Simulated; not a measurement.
## Property card for IrO2

IrO2:
```
CELL_PARAMETERS angstrom
      4.47092     0.00000     0.00000
      0.00000     4.47092     0.00000
      0.00000     0.00000     3.15445
ATOMIC_POSITIONS crystal
  Ir 0.00000 0.00000 0.00000
  Ir 0.50000 0.50000 0.50000
  O  0.30892 0.30892 0.00000
  O  0.80892 0.19108 0.50000
  O  0.19108 0.80892 0.50000
  O  0.69108 0.69108 0.00000
```

Space group P4_2/mnm (No. 136), rutile; conventional cell a = 4.471 Å, b = 4.471 Å, c = 3.154 Å, α = 90.00°, β = 90.00°, γ = 90.00°.

Method: plane-wave PAW PBEsol. The cell and atoms are relaxed at this level. Other levels are named where they apply.

### Cell and energy

```yaml
volume_per_atom: 10.51 Å³
density: 11.81 g/cm³
Formation energy from the elements (no fitted shifts): -0.84 eV/atom
```

### Electronic structure

```yaml
electronic_character: metallic (no gap)
Density of states at the Fermi level: 0.47 states/eV per atom (mean over ±0.08 eV)
Gap with spin–orbit coupling: none (metallic)
```

### Mechanics

```yaml
Bulk modulus (Birch–Murnaghan fit): 290 GPa
Pressure derivative B′: 4.7
Elastic constants (relaxed ions, GPa): C11 = 333, C12 = 280, C13 = 216, C33 = 666, C44 = 111, C66 = 233
mechanical_stability: stable (all eigenvalues of C positive)
hill_bulk_and_shear_moduli: 299 and 104 GPa
Young's modulus: 280 GPa
Poisson's ratio: 0.34
debye_temperature_from_the_elastic_constants: 454 K
```

Measured values beside these (the calculation is for a static lattice, so differences also hold thermal and zero-point effects unless the basis says static lattice):

| quantity | measured | PBEsol | basis and source |
|---|---|---|---|
| a (Å) | 4.505 | 4.471 | room temperature; as given in Zenji Hiroi, Progress in Solid State Chemistry (2015), arXiv:1503.02262 |
| c (Å) | 3.159 | 3.154 | room temperature; as given in Zenji Hiroi, Progress in Solid State Chemistry (2015), arXiv:1503.02262 |
| ΔH_f (eV/atom) | -0.84 | -0.84 | room temperature; 298 K; sources disagree; as given in arXiv:1811.08952 |

The cell was relaxed with PBEsol under the symmetry of its start. The run is not spin-polarised. The volume moved by -16 % from the start of the relaxation. As this level gives no gap, shear constants depend on the k-mesh and smearing (Fermi–Dirac, 0.1 eV here). The references are the lowest solids computed at this level, not always the standard phases (solids in place of the gases). Spin–orbit coupling is left out wherever it is not named.

Potentials: the later of the program's two PAW sets.
